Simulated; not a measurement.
## Property card for ScRu

ScRu:
```
ScRu
1.0
    3.16667     0.00000     0.00000
    0.00000     3.16667     0.00000
    0.00000     0.00000     3.16667
Sc Ru
1 1
Direct
  0.50000   0.50000   0.50000
  0.00000   0.00000   0.00000
```

Space group Pm-3m (No. 221), CsCl type; conventional cell a = b = c = 3.1667 Å, α = β = γ = 90.00°.

Method: plane-wave PAW PBEsol. Structure relaxed to zero pressure with the same functional. Other levels are named where they apply.

**Cell and energy**

```json
{
 "volume_per_atom": "15.88 Å³",
 "density": "7.64 g/cm³",
 "Formation energy from the elements (no fitted shifts)": "-0.50 eV/atom"
}
```

**Electronic structure**

```json
{
  "electronic_character": "metallic (no gap)",
  "Density of states at the Fermi level": "0.88 states/eV per atom (mean over ±0.08 eV)",
  "Gap with spin–orbit coupling": "none (metallic)"
}
```

**Mechanics**

```json
{
 "Bulk modulus (Birch–Murnaghan fit)": "155 GPa",
 "Pressure derivative B′": "4.1",
 "Elastic constants (relaxed ions, GPa)": "C11 = 262, C12 = 103, C44 = 48.0",
 "mechanical_stability": "stable (all eigenvalues of C positive)",
 "hill_bulk_and_shear_moduli": "156 and 58.8 GPa",
 "Young's modulus": "157 GPa",
 "Poisson's ratio": "0.33",
 "debye_temperature_from_the_elastic_constants": "369 K"
}
```

**Phonons**

```json
{
  "highest_zone_centre_frequency": "219 cm⁻¹",
  "zone_centre_stability": "no imaginary mode at Γ"
}
```

Measured values beside these (the calculation is for a static lattice, so differences also hold thermal and zero-point effects unless the basis says static lattice):

| quantity | measured | PBEsol | basis and source |
|---|---|---|---|
| ΔH_f (eV/atom) | -0.46 | -0.50 | room temperature; 298 K; as given in Amanda Wang, Ryan Kingsbury, Matthew McDermott et al., Scientific Reports (2021), doi:10.1038/s41598-021-94550-5 |

The workflow started from an entry of the Crystallography Open Database (COD). Whether it is the stable phase at ambient conditions was not checked. The cell was relaxed with PBEsol under the symmetry of its start. No spin polarisation was allowed. As this level gives no gap, shear constants depend on the k-mesh and smearing (Fermi–Dirac, 0.1 eV here). As this level gives no gap, phonon frequencies hold no LO–TO term and depend on the k-mesh and smearing (Fermi–Dirac, 0.1 eV here). The references are the lowest solids computed at this level, not always the standard phases. Spin–orbit coupling is left out wherever it is not named.

Potentials: the later of the program's two PAW sets.
